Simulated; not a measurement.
Results of HSE06-D3(BJ) (plane waves, PAW) for rock-salt SrSe.

Numerical settings: plane-wave cutoff 460 eV, 8×8×8 k mesh, Fermi–Dirac smearing 0.01 eV, scalar-relativistic PAW data made under PBE.

Equation-of-state points:

```tsv
V (Å³/atom)	E − E_lowest (meV/atom)
27.674	13.40
28.402	3.46
29.131	0.00
29.882	2.36
30.587	9.39
```

Q: What bulk modulus B0 and pressure derivative B′ does a third-order Birch–Murnaghan fit give?

A: V0 = 29.196 Å³/atom, B0 = 49.4 GPa, B′ = 4.3 (fit to the energies at full precision).

Measured, for comparison: equilibrium volume per atom 30.28 Å³/atom (room temperature, not corrected to a static lattice; as tabulated in Lucero et al. (2012), arXiv:1111.4515). Computed (rounded) less measured: equilibrium volume per atom -3.6 %.
